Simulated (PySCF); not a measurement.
PySCF input (TPSS/def2-TZVPD):

```python
from pyscf import gto, scf, dft

mol = gto.M(
    atom='''
    Al   -0.08848961    0.15669812    0.36540634
    F    -1.32578174   -0.90602136   -0.15113852
    F     0.07325047    1.39829894   -0.80050560
    F     1.38034959   -0.71861932    0.42383495
    ''',
    basis='def2-tzvpd',
    charge=-1,
    spin=1,
    verbose=4,
)

mf = dft.UKS(mol, xc='tpss').density_fit(auxbasis='def2-universal-jkfit')
mf.grids.level = 3
mf.conv_tol = 1e-9
mf.max_cycle = 100
mf.max_memory = 1500
mf.kernel()
if not mf.converged:
    mf = mf.newton()
    mf.kernel(mf.make_rdm1())
for _ in range(2):
    mo, _, stable, _ = mf.stability(return_status=True)
    if stable:
        break
    mf.kernel(mf.make_rdm1(mo, mf.mo_occ))
mf.analyze()
```

Output:

```
PySCF version 2.14.0

[INPUT] verbose = 4
[INPUT] num. atoms = 4
[INPUT] num. electrons = 41
[INPUT] charge = -1
[INPUT] spin (= nelec alpha-beta = 2S) = 1
[INPUT] symmetry False subgroup None
[INPUT] Mole.unit = angstrom
[INPUT] Symbol           X                Y                Z      unit          X                Y                Z       unit  Magmom
[INPUT]  1 Al    -0.088489610000   0.156698120000   0.365406340000 AA   -0.167221127770   0.296116531034   0.690517906780 Bohr   0.0
[INPUT]  2 F     -1.325781740000  -0.906021360000  -0.151138520000 AA   -2.505364389549  -1.712132233406  -0.285610409672 Bohr   0.0
[INPUT]  3 F      0.073250470000   1.398298940000  -0.800505600000 AA    0.138423326796   2.642402036870  -1.512736345181 Bohr   0.0
[INPUT]  4 F      1.380349590000  -0.718619320000   0.423834950000 AA    2.608482681256  -1.357993702621   0.800931977519 Bohr   0.0

nuclear repulsion = 154.939419039522
number of shells = 57
number of NR pGTOs = 234
number of NR cGTOs = 163
basis = def2-tzvpd
ecp = {}

******** <class 'pyscf.df.df_jk.DFUKS'> ********
method = DFUKS
initial guess = minao
damping factor = 0
level_shift factor = 0
DIIS = <class 'pyscf.scf.diis.CDIIS'>
diis_start_cycle = 1
diis_space = 8
diis_damp = 0
SCF conv_tol = 1e-09
SCF conv_tol_grad = None
SCF max_cycles = 100
direct_scf = False
number electrons alpha = 21  beta = 20
XC library pyscf.dft.libxc version 7.1.2
    S. Lehtola, C. Steigemann, M. J. T. Oliveira, and M. A. L. Marques,  SoftwareX 7, 1–5 (2018)
XC functionals = tpss
    J. Tao, J. P. Perdew, V. N. Staroverov, and G. E. Scuseria,  Phys. Rev. Lett. 91, 146401 (2003)
    J. P. Perdew, J. Tao, V. N. Staroverov, and G. E. Scuseria,  J. Chem. Phys. 120, 6898 (2004)
    J. Tao, J. P. Perdew, V. N. Staroverov, and G. E. Scuseria,  Phys. Rev. Lett. 91, 146401 (2003)
    J. P. Perdew, J. Tao, V. N. Staroverov, and G. E. Scuseria,  J. Chem. Phys. 120, 6898 (2004)
radial grids:
    Treutler-Ahlrichs [JCP 102, 346 (1995); DOI:10.1063/1.469408] (M4) radial grids

becke partition: Becke, JCP 88, 2547 (1988); DOI:10.1063/1.454033
pruning grids: <function nwchem_prune>
grids dens level: 3
symmetrized grids: False
atomic radii adjust function: <function treutler_atomic_radii_adjust>
small_rho_cutoff = 0
Set gradient conv threshold to 3.16228e-05
tot grids = 61968
init E= -542.314581274796
  alpha nocc = 21  HOMO = -0.150092374648999  LUMO = -0.0123007741349042
  beta  nocc = 20  HOMO = -0.469264403630254  LUMO = -0.150092374649006

WARN: HOMO -0.150092374648999 >= LUMO -0.150092374649006

[...]
  beta  nocc = 20  HOMO = -0.125976088975906  LUMO = 0.0660474220544103
  HOMO = 0.0296758466354  LUMO = 0.0660474220544  gap/eV = 0.98972
Extra cycle  E= -542.403532611924  delta_E= -1.52e-11  |g|= 5.19e-06  |ddm|= 3.33e-05
converged SCF energy = -542.403532611924  <S^2> = 0.75081541  2S+1 = 2.0008152
uhf_internal: lowest eigs of H = [0.91806473 0.92140049 0.92628796]
<class 'pyscf.df.df_jk.DFUKS'> wavefunction is stable in the internal stability analysis
**** SCF Summaries ****
Total Energy =                        -542.403532611924447
Nuclear Repulsion Energy =             154.939419039521709
One-electron Energy =                -1074.645934119260119
Two-electron Energy =                  377.302982467813990
Two-electron Coulomb Energy =          427.748741731515850
DFT Exchange-Correlation Energy =      -50.445759263701888
HOMO-LUMO gap [eV] =                     0.989720978882833
**** MO energy ****
                             alpha | beta                alpha | beta
MO #1   energy= -55.4248869390616  | -55.4232088270796  occ= 1 | 1
MO #2   energy= -24.170872360796   | -24.1695461965125  occ= 1 | 1
MO #3   energy= -24.1708515831027  | -24.1695254675755  occ= 1 | 1
MO #4   energy= -24.1708454611117  | -24.1695193145872  occ= 1 | 1
MO #5   energy= -3.78784498105008  | -3.78545681967024  occ= 1 | 1
MO #6   energy= -2.35825762709522  | -2.3545021742176   occ= 1 | 1
MO #7   energy= -2.35628982087969  | -2.35450144502738  occ= 1 | 1
MO #8   energy= -2.35628914152911  | -2.35394807802242  occ= 1 | 1
MO #9   energy= -0.868050540741368 | -0.86543131066882  occ= 1 | 1
MO #10  energy= -0.856956661059004 | -0.85436699870472  occ= 1 | 1
MO #11  energy= -0.856940569869095 | -0.854350914992195 occ= 1 | 1
MO #12  energy= -0.228340276464767 | -0.223373235066986 occ= 1 | 1
MO #13  energy= -0.185606969265988 | -0.18214508671113  occ= 1 | 1
MO #14  energy= -0.185591490378648 | -0.182129435534066 occ= 1 | 1
MO #15  energy= -0.165025843172871 | -0.160310513583774 occ= 1 | 1
MO #16  energy= -0.153326413591888 | -0.151312226422619 occ= 1 | 1
MO #17  energy= -0.153318740510495 | -0.151304326157354 occ= 1 | 1
MO #18  energy= -0.137984354831952 | -0.136172134217277 occ= 1 | 1
MO #19  energy= -0.137974621113577 | -0.136162029256033 occ= 1 | 1
MO #20  energy= -0.126848448860033 | -0.125976088975906 occ= 1 | 1
MO #21  energy= 0.0296758466353779 | 0.0660474220544103 occ= 1 | 0
MO #22  energy= 0.14843413843147   | 0.160580019997445  occ= 0 | 0
MO #23  energy= 0.162280472890355  | 0.173629311187576  occ= 0 | 0
MO #24  energy= 0.16228103539662   | 0.173632106144737  occ= 0 | 0
MO #25  energy= 0.178528677784921  | 0.197932959720946  occ= 0 | 0
MO #26  energy= 0.196577713355546  | 0.206593208637022  occ= 0 | 0
MO #27  energy= 0.196579416085922  | 0.206596668812658  occ= 0 | 0
MO #28  energy= 0.203805617076698  | 0.214136463354479  occ= 0 | 0
MO #29  energy= 0.203806778159633  | 0.21413878295382   occ= 0 | 0
MO #30  energy= 0.212818817084207  | 0.21998286250978   occ= 0 | 0
MO #31  energy= 0.278609086047993  | 0.284376833207832  occ= 0 | 0
MO #32  energy= 0.278613168617645  | 0.296654017987032  occ= 0 | 0
MO #33  energy= 0.280501926338942  | 0.296656014051499  occ= 0 | 0
MO #34  energy= 0.301129104334981  | 0.305494084412982  occ= 0 | 0
MO #35  energy= 0.301129576680564  | 0.309900824674766  occ= 0 | 0
MO #36  energy= 0.304220207570518  | 0.309903965751461  occ= 0 | 0
MO #37  energy= 0.306581462306089  | 0.310307588604022  occ= 0 | 0
MO #38  energy= 0.322116879083069  | 0.330969027786303  occ= 0 | 0
MO #39  energy= 0.322117553900976  | 0.330973302411528  occ= 0 | 0
MO #40  energy= 0.413922570816045  | 0.421193570448448  occ= 0 | 0
MO #41  energy= 0.432007729314055  | 0.437244049691752  occ= 0 | 0
MO #42  energy= 0.43201852395085   | 0.441956779804076  occ= 0 | 0
MO #43  energy= 0.440159684930902  | 0.441967234396951  occ= 0 | 0
MO #44  energy= 0.462363366194906  | 0.465221871276391  occ= 0 | 0
MO #45  energy= 0.465673726760598  | 0.473114296791947  occ= 0 | 0
MO #46  energy= 0.465675660232114  | 0.473117208219294  occ= 0 | 0
MO #47  energy= 0.479800916372588  | 0.488066381240007  occ= 0 | 0
MO #48  energy= 0.479801834022155  | 0.488067834691529  occ= 0 | 0
MO #49  energy= 0.5547258300456    | 0.561209072593378  occ= 0 | 0
MO #50  energy= 0.60173751284171   | 0.605810961739587  occ= 0 | 0
MO #51  energy= 0.601760112099438  | 0.605836120693431  occ= 0 | 0
MO #52  energy= 0.666898382466605  | 0.662934815615675  occ= 0 | 0
MO #53  energy= 0.718926631503156  | 0.716718709034568  occ= 0 | 0
MO #54  energy= 0.718934629137344  | 0.716725864632654  occ= 0 | 0
MO #55  energy= 0.734778330185299  | 0.734207213026453  occ= 0 | 0
MO #56  energy= 0.756041992772627  | 0.757328732823968  occ= 0 | 0
MO #57  energy= 0.756043760668188  | 0.757330172744507  occ= 0 | 0
MO #58  energy= 0.767071408773483  | 0.771025988697522  occ= 0 | 0
MO #59  energy= 0.767076841315444  | 0.771031689016642  occ= 0 | 0
MO #60  energy= 0.776903150844136  | 0.784606776768032  occ= 0 | 0
MO #61  energy= 0.815187727246171  | 0.816561139985571  occ= 0 | 0
MO #62  energy= 0.820759891508831  | 0.822855235478413  occ= 0 | 0
MO #63  energy= 0.830016736456085  | 0.831785058861867  occ= 0 | 0
MO #64  energy= 0.830021252136083  | 0.831788984454461  occ= 0 | 0
MO #65  energy= 0.856794201617967  | 0.860741733282943  occ= 0 | 0
MO #66  energy= 0.856801094109112  | 0.860747115285737  occ= 0 | 0
MO #67  energy= 0.977722131067774  | 0.981179872210218  occ= 0 | 0
MO #68  energy= 0.977773218205087  | 0.986364098352949  occ= 0 | 0
MO #69  energy= 0.983781260105112  | 0.986427708355104  occ= 0 | 0
MO #70  energy= 1.02649418505801   | 1.03569589115755   occ= 0 | 0
MO #71  energy= 1.02651047588395   | 1.03570877364709   occ= 0 | 0
MO #72  energy= 1.04493720634336   | 1.04774881261659   occ= 0 | 0
MO #73  energy= 1.04496752709115   | 1.04776939938065   occ= 0 | 0
MO #74  energy= 1.10179687868874   | 1.09959450690068   occ= 0 | 0
MO #75  energy= 1.11086504354942   | 1.11175981802945   occ= 0 | 0
MO #76  energy= 1.17403515573742   | 1.18029372344908   occ= 0 | 0
MO #77  energy= 1.17405013241461   | 1.18331765552462   occ= 0 | 0
MO #78  energy= 1.18219390879521   | 1.18332906140139   occ= 0 | 0
MO #79  energy= 1.27263116620079   | 1.27630583106335   occ= 0 | 0
MO #80  energy= 1.28456198935243   | 1.28596456656178   occ= 0 | 0
MO #81  energy= 1.28457118166491   | 1.28597099444075   occ= 0 | 0
MO #82  energy= 1.29662733419914   | 1.2995402972026    occ= 0 | 0
MO #83  energy= 1.37050467027864   | 1.37044151705947   occ= 0 | 0
MO #84  energy= 1.37052858654228   | 1.37046511844149   occ= 0 | 0
MO #85  energy= 1.38573665787916   | 1.39101077147604   occ= 0 | 0
MO #86  energy= 1.42643539553272   | 1.43046375696345   occ= 0 | 0
MO #87  energy= 1.42648646038091   | 1.43052052780273   occ= 0 | 0
MO #88  energy= 1.59527448496111   | 1.60216122797224   occ= 0 | 0
MO #89  energy= 1.61266457366842   | 1.61468072962276   occ= 0 | 0
MO #90  energy= 1.61269594857377   | 1.61471090292992   occ= 0 | 0
MO #91  energy= 2.26484479857433   | 2.27128016271261   occ= 0 | 0
MO #92  energy= 2.43654601576515   | 2.43740766973041   occ= 0 | 0
MO #93  energy= 2.43655101859222   | 2.43741303733754   occ= 0 | 0
MO #94  energy= 2.44115243691935   | 2.4436123748185    occ= 0 | 0
MO #95  energy= 2.44116811830642   | 2.44362509751655   occ= 0 | 0
MO #96  energy= 2.44390175408651   | 2.44429303707548   occ= 0 | 0
MO #97  energy= 2.44921679049773   | 2.44962422619993   occ= 0 | 0
MO #98  energy= 2.49907504033062   | 2.50414066696466   occ= 0 | 0
MO #99  energy= 2.49909959409552   | 2.50416428498337   occ= 0 | 0
MO #100 energy= 2.55139893817646   | 2.55493843433026   occ= 0 | 0
MO #101 energy= 2.56839515204748   | 2.57082318559925   occ= 0 | 0
MO #102 energy= 2.56840732584554   | 2.57083296049056   occ= 0 | 0
MO #103 energy= 2.60275100514355   | 2.60707160883176   occ= 0 | 0
MO #104 energy= 2.61732853366129   | 2.61900710107533   occ= 0 | 0
[...]
```
